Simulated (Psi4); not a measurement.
# BLYP/cc-pVDZ run of C3H6O (acetone)

What is the vertical ionisation energy of C3H6O (acetone) at BLYP/cc-pVDZ? 

The calculation is run with Psi4 1.11.

1 further run of the same task is left out (set aside as unsound or not needed).

**What was measured.**

From NIST CCCBDB, for the gas: dipole moment 2.88 D.

How close the calculation comes is told below.

**1. The system as given**

C3H6O: 10 atoms, total charge 0, spin state singlet. As SMILES, `CC(C)=O`. The coordinates come from a PBE0-D4/def2-TZVP relaxation.

Bond lengths: C1–C2 1.506 Å, C2–C3 1.506 Å, C2–O4 1.206 Å, C1–H5 1.093 Å, C1–H6 1.094 Å, C1–H7 1.088 Å, C3–H8 1.094 Å, C3–H9 1.088 Å, C3–H10 1.093 Å. Some angles: C1–C2–C3 116.4°, C1–C2–O4 121.8°, C3–C2–O4 121.8°, C2–C1–H5 110.6°, C2–C1–H6 109.7°, C2–C1–H7 110.1°, C2–C3–H8 109.7°, C2–C3–H9 110.1°, C2–C3–H10 110.6°, H5–C1–H6 106.8°.

**2. Energy and forces at BLYP/cc-pVDZ**

The input, input.json:

```json
{
  "schema_name": "qcschema_input",
  "schema_version": 1,
  "molecule": {
    "schema_name": "qcschema_molecule",
    "schema_version": 2,
    "symbols": ["C", "C", "C", "O", "H", "H", "H", "H", "H", "H"],
    "geometry": [-1.4428059, 1.59436193, -1.14422917, 0.94108361, 0.08825021, -0.75702429, 0.99229519, -1.63688077, 1.50630069, 2.71175699, 0.25473508, -2.18093292, -3.09404858, 0.35243392, -1.15518958, -1.69791892, 2.91169001, 0.42896783, -1.33754815, 2.64448274, -2.90942234, -0.44200694, -3.11067817, 1.29181678, 2.84725035, -2.50502095, 1.69281666, 0.52175338, -0.593374, 3.22651839],
    "molecular_charge": 0,
    "molecular_multiplicity": 1,
    "fix_symmetry": "c1"
  },
  "driver": "gradient",
  "model": {
    "method": "blyp",
    "basis": "cc-pVDZ"
  },
  "keywords": {
    "reference": "rks",
    "puream": true,
    "e_convergence": 1e-09,
    "d_convergence": 1e-08,
    "scf_type": "pk",
    "dft_radial_points": 99,
    "dft_spherical_points": 590,
    "scf_properties": ["MAYER_INDICES", "LOWDIN_CHARGES", "MULLIKEN_CHARGES"]
  }
}
```

Started as:

```console
psi4 --qcschema input.json -n 1 --memory 1600MB
```

stdout:

```text
[...]
  Running in c1 symmetry.
[...]
  Nuclear repulsion =  119.918713671535627
[...]
  Multiplicity = 1
[...]
  Nalpha       = 16
  Nbeta        = 16
[...]
    Number of basis functions: 86
[...]
   @RKS iter   1:  -192.59284537896548   -7.10939e-02   1.12688e-02 ADIIS/DIIS
[...]
   @RKS iter  11:  -193.07578612316303   -1.87583e-12   4.29498e-09 DIIS
[...]
    Orbital Energies [Eh]
    ---------------------
    Doubly Occupied:
       1A    -18.772172     2A    -10.003231     3A     -9.925499
       4A     -9.925470     5A     -0.942154     6A     -0.690055
       7A     -0.634655     8A     -0.466260     9A     -0.406290
      10A     -0.401418    11A     -0.390195    12A     -0.351370
      13A     -0.337624    14A     -0.327092    15A     -0.301295
      16A     -0.189292
[...]
  @RKS Final Energy:  -193.07578612316303
   => Energetics <=
    Nuclear Repulsion Energy =            119.9187136715356274
    One-Electron Energy =                -498.4248869824020289
    Two-Electron Energy =                 212.4651848408934711
    DFT Exchange-Correlation Energy =     -27.0347976531900684
    Empirical Dispersion Energy =           0.0000000000000000
    VV10 Nonlocal Energy =                  0.0000000000000000
    Total Energy =                       -193.0757861231630272
[...]
 Multipole Moments:
 ------------------------------------------------------------------------------------
     Multipole            Electronic (a.u.)      Nuclear  (a.u.)        Total (a.u.)
 ------------------------------------------------------------------------------------
 L = 1.  Multiply by 2.5417464519 to convert [e a0] to [Debye]
 Dipole X            :          3.1681069           -3.9445644           -0.7764575
 Dipole Y            :          0.2973422           -0.3701609           -0.0728187
 Dipole Z            :         -2.5480403            3.1726176            0.6245773
 Magnitude           :                                                    0.9991424
[...]
  Mulliken Charges: (a.u.)
   Center  Symbol    Alpha    Beta     Spin     Total
       1     C     2.97217  2.97217  0.00000  0.05565
       2     C     3.03478  3.03478  0.00000 -0.06956
       3     C     2.97217  2.97217  0.00000  0.05566
       4     O     4.07717  4.07717  0.00000 -0.15434
       5     H     0.49079  0.49079  0.00000  0.01842
       6     H     0.48698  0.48698  0.00000  0.02605
       7     H     0.49408  0.49408  0.00000  0.01184
       8     H     0.48700  0.48700  0.00000  0.02600
       9     H     0.49409  0.49409  0.00000  0.01182
      10     H     0.49076  0.49076  0.00000  0.01848
[...]
  -Total Gradient:
     Atom            X                  Y                   Z
    ------   -----------------  -----------------  -----------------
       1        0.002255480692    -0.000876903217     0.000381274224
       2        0.015194831027     0.001430514246    -0.012232081780
       3        0.000039888942     0.001061202308    -0.002203483046
       4       -0.029498379835    -0.002767624762     0.023722789579
       5        0.009575090027     0.005868201044    -0.000002525056
       6        0.002288095944    -0.007310413998    -0.008161880506
       7       -0.000312498895    -0.005778245681     0.009284419722
       8        0.007583978472     0.008230704490     0.000215027476
       9       -0.009770063616     0.004858852524    -0.001186302806
      10        0.002645616929    -0.004716090416    -0.009818873653
[...]
```

It took 27 s on 1 thread of Intel Xeon Platinum 8488C (Sapphire Rapids), shared host; peak memory 1 GiB.

**3. The doublet cation at the same level**

The input, job.py:

```python
import psi4

psi4.set_memory(1600000000)
psi4.set_num_threads(1)
psi4.core.set_output_file('psi4.out', False)

molecule = psi4.geometry("""
1 2
C     -0.763500     0.843700    -0.605500
C      0.498000     0.046700    -0.400600
C      0.525100    -0.866200     0.797100
O      1.435000     0.134800    -1.154100
H     -1.637300     0.186500    -0.611300
H     -0.898500     1.540800     0.227000
H     -0.707800     1.399400    -1.539600
H     -0.233900    -1.646100     0.683600
H      1.506700    -1.325600     0.895800
H      0.276100    -0.314000     1.707400
symmetry c1
no_reorient
no_com
""")

psi4.set_options({
    'basis': 'cc-pVDZ',
    'reference': 'uks',
    'puream': True,
    'e_convergence': 1e-09,
    'd_convergence': 1e-08,
    'scf_type': 'pk',
    'dft_radial_points': 99,
    'dft_spherical_points': 590,
    'maxiter': 100,
})

E, wfn = psi4.gradient("blyp", molecule=molecule, return_wfn=True)
print('gradient / Eh bohr^-1')
print(E.np.round(6))
print(f'energy = {wfn.energy():.10f} Eh')
```

Started as:

```console
python job.py
```

psi4.out, shortened:

```text
[...]
  Running in c1 symmetry.
[...]
  Nuclear repulsion =  119.918713603368218
[...]
  Multiplicity = 2
[...]
  Nalpha       = 16
  Nbeta        = 15
[...]
    Number of basis functions: 86
[...]
   @UKS iter   1:  -192.38326171910194    1.38490e-01   9.62011e-03 DIIS/ADIIS
[...]
   @UKS iter  13:  -192.74003700443490   -2.50111e-12   3.76720e-09 DIIS
[...]
   @S^2 Observed:                7.531882855E-01
[...]
  @UKS Final Energy:  -192.74003700443490
   => Energetics <=
    Nuclear Repulsion Energy =            119.9187136033682179
    One-Electron Energy =                -489.4736394309601906
    Two-Electron Energy =                 203.4818544244131999
    DFT Exchange-Correlation Energy =     -26.6669656012561092
    Empirical Dispersion Energy =           0.0000000000000000
    VV10 Nonlocal Energy =                  0.0000000000000000
    Total Energy =                       -192.7400370044348961
[...]
 Multipole Moments:
 ------------------------------------------------------------------------------------
     Multipole            Electronic (a.u.)      Nuclear  (a.u.)        Total (a.u.)
 ------------------------------------------------------------------------------------
 L = 1.  Multiply by 2.5417464519 to convert [e a0] to [Debye]
 Dipole X            :        -21.4185799           21.4349745            0.0163946
 Dipole Y            :         -2.0101271            2.0118024            0.0016753
 Dipole Z            :         17.2285880          -17.2416722           -0.0130842
 Magnitude           :                                                    0.0210425
[...]
  -Total Gradient:
     Atom            X                  Y                   Z
    ------   -----------------  -----------------  -----------------
       1        0.009506009702    -0.013625577476     0.013690784942
       2        0.015678232995     0.001467524685    -0.012624844341
       3       -0.012824834613     0.013295702421    -0.010987631418
       4       -0.014641671798    -0.001369867542     0.011773310718
       5        0.004746629310     0.011720805308    -0.000392886077
       6       -0.004173293145    -0.005692288738    -0.010892014862
       7       -0.000317181386    -0.005779584552     0.009244047238
       8        0.009078733952     0.006138343545     0.006942533569
       9       -0.009732107625     0.004862394444    -0.001171632144
      10        0.002679687493    -0.011017429530    -0.005581824008
[...]
```

The script printed:

```text
gradient / Eh bohr^-1
[[ 0.009506 -0.013626  0.013691]
 [ 0.015678  0.001468 -0.012625]
 [-0.012825  0.013296 -0.010988]
 [-0.014642 -0.00137   0.011773]
 [ 0.004747  0.011721 -0.000393]
 [-0.004173 -0.005692 -0.010892]
 [-0.000317 -0.00578   0.009244]
 [ 0.009079  0.006138  0.006943]
 [-0.009732  0.004862 -0.001172]
 [ 0.00268  -0.011017 -0.005582]]
energy = -192.7400370044 Eh
```

Run time: 42 s. Hardware: 1 thread of Intel Xeon Platinum 8488C (Sapphire Rapids), shared host; peak memory 1 GiB.

**4. Outcome**

At BLYP/cc-pVDZ:

| quantity | value |
| --- | --- |
| singlet C3H6O: total energy | -193.07579 Eh |
| singlet C3H6O: dipole moment | 2.54 D |
| singlet C3H6O: HOMO energy | -5.15 eV |
| singlet C3H6O: LUMO energy | -1.04 eV |
| singlet C3H6O: HOMO–LUMO gap | 4.11 eV |
| singlet C3H6O: largest force on an atom | 1.952 eV/Å |
| doublet cation: total energy | -192.74004 Eh |
| doublet cation: HOMO energy (highest over α and β) | -14.64 eV |
| doublet cation: LUMO energy (lowest over α and β) | -13.05 eV |
| doublet cation: ⟨S²⟩ | 0.753 |
| doublet cation: largest force on an atom | 1.107 eV/Å |
| vertical ionisation energy (to the doublet cation) | 9.136 eV |

What this shows: Removing an electron at fixed nuclei costs 9.14 eV (211 kcal/mol). The largest force (singlet C3H6O) is 1.95 eV/Å: the shape isn't a stationary point for this species at this level. −ε(HOMO) before ionisation, 5.15 eV, is 3.99 eV below this ionisation energy. Mulliken charges (singlet C3H6O) run from -0.15 on O4 to +0.06 on C3; they depend strongly on the basis. At BLYP/cc-pVDZ: The measured dipole moment is 2.88 D (NIST CCCBDB); the computed value is 0.34 D (12 %) too low.
